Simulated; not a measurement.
**BH2+ (triplet): correlated methods under varied settings at scale of all distances = 1.499**

What do other methods and options give for BH2+ (triplet) at this geometry, and how long do they take?

Program: an electronic-structure code, Gaussian basis. Level of theory: the settings change from run to run. These are calculated values, not measurements.

15 further runs of the same task are left out: 11 that didn't finish, 4 set aside as unsound or not needed.

**1. The geometry**

The geometry derives from a PBE0/def2-TZVP stationary point (not a proven minimum). All distances are scaled together.

3 atoms, charge 1, spin multiplicity 3.

Atoms are counted from 1 here; the program's logs count them from 0.

No contacts short enough for the rule that draws bonds.

**2. CCSDT(Q) on ROHF/STO-3G**

File in.yaml:

```yaml
crystal:
  periodic: [false, false, false]
  atoms:
    - {symbol: B, position_ang: [0.000000, 0.000000, -0.253894]}
    - {symbol: H, position_ang: [0.000000, 1.065123, 1.361612]}
    - {symbol: H, position_ang: [0.000000, -1.065123, 1.361612]}
basis:
  gaussian: {orbitals: STO-3G}
total_charge: 1
magnetization: {spin_polarized: false, initial_magnetization: 2}
correlation: {method: ccsdt_q, electrons: all}
scf: {omitted_lower_state_checks: [cluster_reference]}
```

Command:

```sh
$ dft run in.yaml --threads 1 --pin off --events-out ev --progress --plain --max-ram 2393MiB
```

Output:

```text
Functional definition: HF
  name "HF"
  cite "Fock, Z. Phys. 61, 126 (1930) doi:10.1007/BF01340294"
  parent pbe
  exchange = exact_x
  correlation = 0
these checks for a lower state are left out or cut short: cluster_reference
92 factors; integrals over basis functions are off by at most 2.1e-8 eV
mean field evaluation 1: about -677.1586 eV, gradient 2.8e0 eV
mean field evaluation 2: about -677.1753 eV, gradient 2.8e0 eV
mean field evaluation 4: about -677.4299 eV, gradient 1.0e0 eV
mean field evaluation 8: about -677.4938 eV, gradient 6.0e-3 eV
mean field -677.49382349 eV, -24.8974387914 hartree, gradient 1.4e-6 eV, S^2 2.000000; 0 other end points of the search recorded, 0 dependent functions left out
reference -677.49382349 eV, -24.8974387914 hartree; 4, 2 occupied and 3, 5 virtual orbitals, 92 factors
second order -0.81386243 eV of doubles, -0.11535550 eV of singles
cycle   1  -1.42896334 eV  change   -4.9e-1 eV  update   9.4e-2
cycle   2  -1.94504091 eV  change   -5.2e-1 eV  update   5.4e-2
cycle   3  -1.92075756 eV  change    2.4e-2 eV  update   2.2e-2
cycle   4  -2.07714789 eV  change   -1.6e-1 eV  update   1.4e-2
cycle   5  -2.03048812 eV  change    4.7e-2 eV  update   5.4e-3
cycle   6  -2.04660953 eV  change   -1.6e-2 eV  update   2.1e-3
cycle   7  -2.04843622 eV  change   -1.8e-3 eV  update   1.0e-3
cycle   8  -2.04470362 eV  change    3.7e-3 eV  update   4.6e-4
cycle   9  -2.04600315 eV  change   -1.3e-3 eV  update   1.8e-4
cycle  10  -2.04585378 eV  change    1.5e-4 eV  update   6.3e-5
cycle  11  -2.04596370 eV  change   -1.1e-4 eV  update   3.1e-5
cycle  12  -2.04595750 eV  change    6.2e-6 eV  update   1.1e-5
cycle  13  -2.04596409 eV  change   -6.6e-6 eV  update   4.1e-6
cycle  14  -2.04596723 eV  change   -3.1e-6 eV  update   1.6e-6
cycle  15  -2.04596741 eV  change   -1.8e-7 eV  update   6.9e-7
perturbative correction -0.00007112 eV, -0.0000026135 hartree
Total energy: -679.53986202 eV, -24.9726293205 hartree
Checks for a lower state left out: cluster_reference
```

Run time: 0.84 s. Hardware: 1 thread of Arm Neoverse V1, shared host.

From the report: correlation -2.0460 eV; T1 0.070; largest double amplitude 0.16.

**3. CASCI(2,5)/6-31G***

File in.yaml:

```yaml
crystal:
  periodic: [false, false, false]
  atoms:
    - {symbol: B, position_ang: [0.000000, 0.000000, -0.253894]}
    - {symbol: H, position_ang: [0.000000, 1.065123, 1.361612]}
    - {symbol: H, position_ang: [0.000000, -1.065123, 1.361612]}
basis:
  gaussian: {orbitals: "6-31G*"}
total_charge: 1
magnetization: {spin_polarized: false, initial_magnetization: 2}
correlation: {active_space: {window: {electrons: 2, orbitals: 5}, fixed_orbitals: true}}
```

The command is unchanged.

Output:

```text
Functional definition: HF
  name "HF"
  cite "Fock, Z. Phys. 61, 126 (1930) doi:10.1007/BF01340294"
  parent pbe
  exchange = exact_x
  correlation = 0
204 factors; integrals over basis functions are off by at most 5.3e-4 eV
mean field evaluation 1: about -686.2649 eV, gradient 4.4e0 eV
mean field evaluation 2: about -686.2655 eV, gradient 4.4e0 eV
mean field evaluation 4: about -686.5603 eV, gradient 9.1e-1 eV
mean field evaluation 8: about -686.6306 eV, gradient 7.2e-2 eV
mean field -686.63069788 eV, -25.2332127319 hartree, gradient 3.4e-6 eV, S^2 2.000000; 0 other end points of the search recorded, 0 dependent functions left out
reference -686.63069788 eV, -25.2332127319 hartree; 4, 2 occupied and 15, 17 virtual orbitals, 204 factors
state -686.65258400 eV, -25.2340170321 hartree
Total energy: -686.65258400 eV, -25.2340170321 hartree
```

It took 0.09 s on 1 thread of Arm Neoverse V1, shared host.

From the report: 8 determinants; active occupations 1.00, 1.00, 0.00, 0.00, 0.00.

**4. CCSDT(Q)/B/def2-SVPD**

File in.yaml:

```yaml
crystal:
  periodic: [false, false, false]
  atoms:
    - {symbol: B, position_ang: [0.000000, 0.000000, -0.253894]}
    - {symbol: H, position_ang: [0.000000, 1.065123, 1.361612]}
    - {symbol: H, position_ang: [0.000000, -1.065123, 1.361612]}
basis:
  gaussian: {orbitals: def2-SVPD, fitting: {mean_field: def2-universal-jkfit}}
total_charge: 1
magnetization: {spin_polarized: true, initial_magnetization: 2}
hamiltonian: {xc: {name: PBE}}
correlation: {method: ccsdt_q_b, electrons: valence}
```

The command is unchanged.

Output:

```text
Functional definition: PBE
  name "PBE"
  cite "Perdew, Burke & Ernzerhof, Phys. Rev. Lett. 77, 3865 (1996) doi:10.1103/PhysRevLett.77.3865"
  parent pbe
  parameter kappa = 0.804
  parameter beta = 0.06672455060314922
  exchange = pbe_x(kappa = kappa, mu = beta*pi^2/3)
  correlation = pbe_c(beta = beta)
111 factors; integrals over basis functions are off by at most 5.4e-1 eV
mean field evaluation 1: about -688.8863 eV, gradient 6.5e0 eV
mean field evaluation 2: about -688.8863 eV, gradient 6.5e0 eV
mean field evaluation 4: about -689.3363 eV, gradient 2.3e0 eV
mean field evaluation 8: about -689.4207 eV, gradient 2.1e-2 eV
mean field -689.42070568 eV, -25.3357436276 hartree, gradient 1.9e-6 eV, S^2 2.030398; 0 other end points of the search recorded, 0 dependent functions left out
1 core orbitals not correlated: weight in the atoms' cores, before any rotation towards them, 1.000 or more for the frozen orbitals, at most 0.000 for the correlated occupied ones
reference -686.12880263 eV, -25.2147684220 hartree; 3, 1 occupied and 32, 34 virtual orbitals, 111 factors
second order -1.31669122 eV of doubles, -0.21974453 eV of singles
cycle   1  -1.86204794 eV  change   -3.3e-1 eV  update   6.7e-2
cycle   2  -2.17474370 eV  change   -3.1e-1 eV  update   3.9e-2
cycle   3  -2.20120462 eV  change   -2.6e-2 eV  update   1.5e-2
cycle   4  -2.23425336 eV  change   -3.3e-2 eV  update   7.6e-3
cycle   5  -2.23673278 eV  change   -2.5e-3 eV  update   3.0e-3
cycle   6  -2.23647859 eV  change    2.5e-4 eV  update   1.1e-3
cycle   7  -2.23727651 eV  change   -8.0e-4 eV  update   5.3e-4
cycle   8  -2.23740196 eV  change   -1.3e-4 eV  update   2.4e-4
cycle   9  -2.23724646 eV  change    1.6e-4 eV  update   1.3e-4
cycle  10  -2.23731835 eV  change   -7.2e-5 eV  update   5.8e-5
cycle  11  -2.23729684 eV  change    2.2e-5 eV  update   2.2e-5
cycle  12  -2.23728536 eV  change    1.1e-5 eV  update   1.0e-5
cycle  13  -2.23728086 eV  change    4.5e-6 eV  update   4.2e-6
cycle  14  -2.23728350 eV  change   -2.6e-6 eV  update   2.4e-6
cycle  15  -2.23728477 eV  change   -1.3e-6 eV  update   9.8e-7
cycle  16  -2.23728481 eV  change   -4.1e-8 eV  update   4.7e-7
perturbative correction -0.00094010 eV, -0.0000345480 hartree
Total energy: -688.36702754 eV, -25.2970216702 hartree
```

Wall time 2.6 s (1 thread of Arm Neoverse V1, shared host).

From the report: ⟨S²⟩ of the determinant 2.030 (pure triplet: 2.00); correlation -2.2382 eV; T1 0.038; largest double amplitude 0.13. The orbitals are Kohn-Sham ones, so correlation energy and T1 don't compare with those on Hartree-Fock orbitals.

**5. CCSDT on ROHF/STO-3G**

File in.yaml:

```yaml
crystal:
  periodic: [false, false, false]
  atoms:
    - {symbol: B, position_ang: [0.000000, 0.000000, -0.253894]}
    - {symbol: H, position_ang: [0.000000, 1.065123, 1.361612]}
    - {symbol: H, position_ang: [0.000000, -1.065123, 1.361612]}
basis:
  gaussian: {orbitals: STO-3G}
total_charge: 1
magnetization: {spin_polarized: false, initial_magnetization: 2}
hamiltonian: {pseudopotentials: {relativity: scalar}}
correlation: {method: ccsdt, electrons: outside_noble_gas}
```

Same command.

Output:

```text
Functional definition: HF
  name "HF"
  cite "Fock, Z. Phys. 61, 126 (1930) doi:10.1007/BF01340294"
  parent pbe
  exchange = exact_x
  correlation = 0
92 factors; integrals over basis functions are off by at most 2.6e-8 eV
mean field evaluation 1: about -677.2993 eV, gradient 2.8e0 eV
mean field evaluation 2: about -677.3160 eV, gradient 2.8e0 eV
mean field evaluation 4: about -677.5714 eV, gradient 1.0e0 eV
mean field evaluation 8: about -677.6351 eV, gradient 6.1e-3 eV
mean field evaluation 16: about -677.5428 eV, gradient 1.0e0 eV
mean field -677.63512166 eV, -24.9026314035 hartree, gradient 1.4e-6 eV, S^2 2.000000; 0 other end points of the search recorded, 0 dependent functions left out
mean field evaluation 32: about -678.2483 eV, gradient 2.1e-4 eV
1 core orbitals not correlated: weight in the atoms' cores, before any rotation towards them, 1.000 or more for the frozen orbitals, at most 0.000 for the correlated occupied ones
reference -677.63512166 eV, -24.9026314035 hartree; 3, 1 occupied and 3, 5 virtual orbitals, 92 factors
second order -0.79726143 eV of doubles, -0.11492640 eV of singles
cycle   1  -1.41354246 eV  change   -4.9e-1 eV  update   9.4e-2
cycle   2  -1.93319447 eV  change   -5.2e-1 eV  update   5.4e-2
cycle   3  -1.90647404 eV  change    2.7e-2 eV  update   2.2e-2
cycle   4  -2.06324013 eV  change   -1.6e-1 eV  update   1.4e-2
cycle   5  -2.01786524 eV  change    4.5e-2 eV  update   5.4e-3
cycle   6  -2.03395624 eV  change   -1.6e-2 eV  update   2.1e-3
cycle   7  -2.03525389 eV  change   -1.3e-3 eV  update   1.0e-3
cycle   8  -2.03176809 eV  change    3.5e-3 eV  update   4.5e-4
cycle   9  -2.03339308 eV  change   -1.6e-3 eV  update   1.8e-4
cycle  10  -2.03283755 eV  change    5.6e-4 eV  update   6.6e-5
cycle  11  -2.03302421 eV  change   -1.9e-4 eV  update   3.3e-5
cycle  12  -2.03301420 eV  change    1.0e-5 eV  update   1.1e-5
cycle  13  -2.03302377 eV  change   -9.6e-6 eV  update   4.0e-6
cycle  14  -2.03302667 eV  change   -2.9e-6 eV  update   1.6e-6
cycle  15  -2.03302756 eV  change   -8.9e-7 eV  update   6.7e-7
cycle  16  -2.03302777 eV  change   -2.1e-7 eV  update   3.0e-7
Total energy: -679.66814943 eV, -24.9773437961 hartree
Relativity: scalar
```

Wall time 0.45 s (1 thread of Arm Neoverse V1, shared host).

From the report: correlation -2.0330 eV; T1 0.086; largest double amplitude 0.16.

**6. MRCISD+Q(relaxed)(4,8)/6-31G**

File in.yaml:

```yaml
crystal:
  periodic: [false, false, false]
  atoms:
    - {symbol: B, position_ang: [0.000000, 0.000000, -0.253894]}
    - {symbol: H, position_ang: [0.000000, 1.065123, 1.361612]}
    - {symbol: H, position_ang: [0.000000, -1.065123, 1.361612]}
basis:
  gaussian: {orbitals: 6-31G}
total_charge: 1
magnetization: {spin_polarized: false, initial_magnetization: 2}
correlation: {method: fic_mrcisd_q_relaxed, electrons: valence, active_space: {window: {electrons: 4, orbitals: 8}, states: [{multiplicity: 3, weights: [0.5, 1, 1]}, {multiplicity: 5, weights: [1]}]}}
```

Same command.

Output:

```text
Functional definition: HF
  name "HF"
  cite "Fock, Z. Phys. 61, 126 (1930) doi:10.1007/BF01340294"
  parent pbe
  exchange = exact_x
  correlation = 0
292 factors; integrals over basis functions are off by at most 2.2e-8 eV
mean field evaluation 1: about -686.1924 eV, gradient 4.3e0 eV
mean field evaluation 2: about -686.1928 eV, gradient 4.3e0 eV
mean field evaluation 4: about -686.4824 eV, gradient 8.8e-1 eV
mean field evaluation 8: about -686.5528 eV, gradient 9.4e-2 eV
mean field -686.55312559 eV, -25.2303620030 hartree, gradient 6.2e-6 eV, S^2 2.000000; 0 other end points of the search recorded, 0 dependent functions left out
reference -686.55312559 eV, -25.2303620030 hartree; 4, 2 occupied and 9, 11 virtual orbitals, 292 factors
state -688.45584215 eV, -25.3002855467 hartree
state -685.09853754 eV, -25.1769068781 hartree
state -684.85576245 eV, -25.1679850583 hartree
contracted CI cycle   1: correlation 0.00000000 eV, 0.0000000000 hartree, residual 1.64e0 eV
contracted CI cycle   2: correlation -0.05554005 eV, -0.0020410593 hartree, residual 3.22e-1 eV
contracted CI cycle   3: correlation -0.05835948 eV, -0.0021446712 hartree, residual 9.29e-2 eV
contracted CI cycle   4: correlation -0.05861876 eV, -0.0021541998 hartree, residual 3.68e-2 eV
contracted CI cycle   5: correlation -0.05866401 eV, -0.0021558626 hartree, residual 1.69e-2 eV
contracted CI cycle   6: correlation -0.05867664 eV, -0.0021563266 hartree, residual 8.94e-3 eV
contracted CI cycle   7: correlation -0.05867961 eV, -0.0021564361 hartree, residual 4.26e-3 eV
contracted CI cycle   8: correlation -0.05868018 eV, -0.0021564568 hartree, residual 1.55e-3 eV
contracted CI cycle   9: correlation -0.05868024 eV, -0.0021564592 hartree, residual 4.43e-4 eV
state -688.45584215 eV, -25.3002855467 hartree; corrected -688.51460377 eV, -25.3024449966 hartree
contracted CI cycle   1: correlation 0.00000000 eV, 0.0000000000 hartree, residual 1.30e0 eV
contracted CI cycle   2: correlation -0.03590157 eV, -0.0013193584 hartree, residual 2.72e-1 eV
contracted CI cycle   3: correlation -0.03802863 eV, -0.0013975262 hartree, residual 6.46e-2 eV
contracted CI cycle   4: correlation -0.03817684 eV, -0.0014029732 hartree, residual 2.74e-2 eV
contracted CI cycle   5: correlation -0.03820718 eV, -0.0014040879 hartree, residual 1.33e-2 eV
contracted CI cycle   6: correlation -0.03821382 eV, -0.0014043320 hartree, residual 4.83e-3 eV
contracted CI cycle   7: correlation -0.03821443 eV, -0.0014043544 hartree, residual 1.70e-3 eV
contracted CI cycle   8: correlation -0.03821450 eV, -0.0014043571 hartree, residual 4.76e-4 eV
state -685.09853754 eV, -25.1769068781 hartree; corrected -685.13678942 eV, -25.1783126086 hartree
contracted CI cycle   1: correlation 0.00000000 eV, 0.0000000000 hartree, residual 1.41e0 eV
contracted CI cycle   2: correlation -0.04432648 eV, -0.0016289681 hartree, residual 3.10e-1 eV
contracted CI cycle   3: correlation -0.04712928 eV, -0.0017319692 hartree, residual 1.02e-1 eV
contracted CI cycle   4: correlation -0.04747920 eV, -0.0017448283 hartree, residual 4.38e-2 eV
contracted CI cycle   5: correlation -0.04756400 eV, -0.0017479446 hartree, residual 2.18e-2 eV
contracted CI cycle   6: correlation -0.04758429 eV, -0.0017486903 hartree, residual 1.19e-2 eV
contracted CI cycle   7: correlation -0.04758813 eV, -0.0017488315 hartree, residual 4.09e-3 eV
contracted CI cycle   8: correlation -0.04758856 eV, -0.0017488474 hartree, residual 1.16e-3 eV
contracted CI cycle   9: correlation -0.04758860 eV, -0.0017488488 hartree, residual 3.98e-4 eV
state -684.85576245 eV, -25.1679850583 hartree; corrected -684.90341232 eV, -25.1697361584 hartree
state -683.46529854 eV, -25.1168864520 hartree
contracted CI cycle   1: correlation 0.00000000 eV, 0.0000000000 hartree, residual 8.70e-1 eV
contracted CI cycle   2: correlation -0.01949367 eV, -0.0007163790 hartree, residual 9.56e-2 eV
contracted CI cycle   3: correlation -0.01979028 eV, -0.0007272795 hartree, residual 2.43e-2 eV
contracted CI cycle   4: correlation -0.01980643 eV, -0.0007278729 hartree, residual 9.98e-3 eV
contracted CI cycle   5: correlation -0.01980918 eV, -0.0007279741 hartree, residual 2.63e-3 eV
contracted CI cycle   6: correlation -0.01980940 eV, -0.0007279819 hartree, residual 6.04e-4 eV
state -683.46529854 eV, -25.1168864520 hartree; corrected -683.48511850 eV, -25.1176148220 hartree
Total energy: -685.08074918 eV, -25.1762531678 hartree
```

Wall time 2.8 s (1 thread of Arm Neoverse V1, shared host).

From the report: 192 determinants; active occupations (of the averaged states) 1.52, 0.86, 0.79, 0.78, 0.02, 0.02, 0.00, 0.00.

**7. CCSD(T) on ROHF/cc-pVDZ**

File in.yaml:

```yaml
crystal:
  periodic: [false, false, false]
  atoms:
    - {symbol: B, position_ang: [0.000000, 0.000000, -0.253894]}
    - {symbol: H, position_ang: [0.000000, 1.065123, 1.361612]}
    - {symbol: H, position_ang: [0.000000, -1.065123, 1.361612]}
basis:
  gaussian: {orbitals: cc-pVDZ, point_charges: [{charge: -1.00, position_ang: [2.553, 0.683, -0.301]}]}
total_charge: 1
magnetization: {spin_polarized: false, initial_magnetization: 2}
correlation: {method: ccsd_t, electrons: outside_noble_gas}
```

Same command.

Output:

```text
Functional definition: HF
  name "HF"
  cite "Fock, Z. Phys. 61, 126 (1930) doi:10.1007/BF01340294"
  parent pbe
  exchange = exact_x
  correlation = 0
226 factors; integrals over basis functions are off by at most 6.0e-4 eV
mean field evaluation 1: about -691.8125 eV, gradient 4.9e0 eV
mean field evaluation 2: about -691.8133 eV, gradient 4.9e0 eV
mean field evaluation 4: about -692.2292 eV, gradient 1.1e0 eV
mean field evaluation 8: about -692.3304 eV, gradient 9.8e-2 eV
mean field evaluation 16: about -692.2739 eV, gradient 8.3e-1 eV
mean field -692.33073022 eV, -25.4426850568 hartree, gradient 3.3e-6 eV, S^2 2.000000; 0 other end points of the search recorded, 0 dependent functions left out
1 core orbitals not correlated: weight in the atoms' cores, before any rotation towards them, 1.000 or more for the frozen orbitals, at most 0.000 for the correlated occupied ones
reference -692.33073022 eV, -25.4426850568 hartree; 3, 1 occupied and 20, 22 virtual orbitals, 226 factors
second order -1.13346902 eV of doubles, -0.11427900 eV of singles
cycle   1  -1.67194171 eV  change   -4.2e-1 eV  update   8.3e-2
cycle   2  -2.04435063 eV  change   -3.7e-1 eV  update   4.9e-2
cycle   3  -2.07084944 eV  change   -2.6e-2 eV  update   2.1e-2
cycle   4  -2.13637599 eV  change   -6.6e-2 eV  update   1.3e-2
cycle   5  -2.12839700 eV  change    8.0e-3 eV  update   5.0e-3
cycle   6  -2.13154760 eV  change   -3.2e-3 eV  update   1.9e-3
cycle   7  -2.13506416 eV  change   -3.5e-3 eV  update   7.1e-4
cycle   8  -2.13263327 eV  change    2.4e-3 eV  update   3.8e-4
cycle   9  -2.13400597 eV  change   -1.4e-3 eV  update   2.1e-4
cycle  10  -2.13382426 eV  change    1.8e-4 eV  update   8.4e-5
cycle  11  -2.13382421 eV  change    5.2e-8 eV  update   3.9e-5
cycle  12  -2.13380529 eV  change    1.9e-5 eV  update   1.8e-5
cycle  13  -2.13380385 eV  change    1.4e-6 eV  update   8.9e-6
cycle  14  -2.13380169 eV  change    2.2e-6 eV  update   4.3e-6
perturbative correction -0.02917458 eV, -0.0010721460 hartree
Total energy: -694.49370649 eV, -25.5221729687 hartree
```

Run time: 0.18 s. Hardware: 1 thread of Arm Neoverse V1, shared host.

From the report: correlation -2.1630 eV; T1 0.085; largest double amplitude 0.12.

**8. All runs side by side**

| level | correlated | functions | energy (eV) | time |
| --- | --- | --- | --- | --- |
| CCSDT(Q) on ROHF/STO-3G | all | 7 | -679.5399 | 0.84 s |
| CASCI(2,5)/6-31G* |  | 19 | -686.6526 | 0.09 s |
| CCSDT(Q)/B/def2-SVPD (on PBE orbitals) | valence | 36 | -688.3670 | 2.6 s |
| CCSDT on ROHF/STO-3G (relativity set) | outside noble gas | 7 | -679.6681 | 0.45 s |
| MRCISD+Q(relaxed)(4,8)/6-31G (mean of several states) | valence | 13 | -685.0807 | 2.8 s |
| CCSD(T) on ROHF/cc-pVDZ (beside a point charge) | outside noble gas | 24 | -694.4937 | 0.18 s |

**9. Outcome**

```
quantity                                                         value
    runs                                                             6
quickest                                     CASCI(2,5)/6-31G*, 0.09 s
 slowest  MRCISD+Q(relaxed)(4,8)/6-31G (mean of several states), 2.8 s
```

Total energies in different bases, with other cores or another treatment of relativity can't be set against each other. MRCISD+Q(relaxed)(4,8)/6-31G (mean of several states) took 31 times as long as CASCI(2,5)/6-31G*; the jobs differ in more than the method.
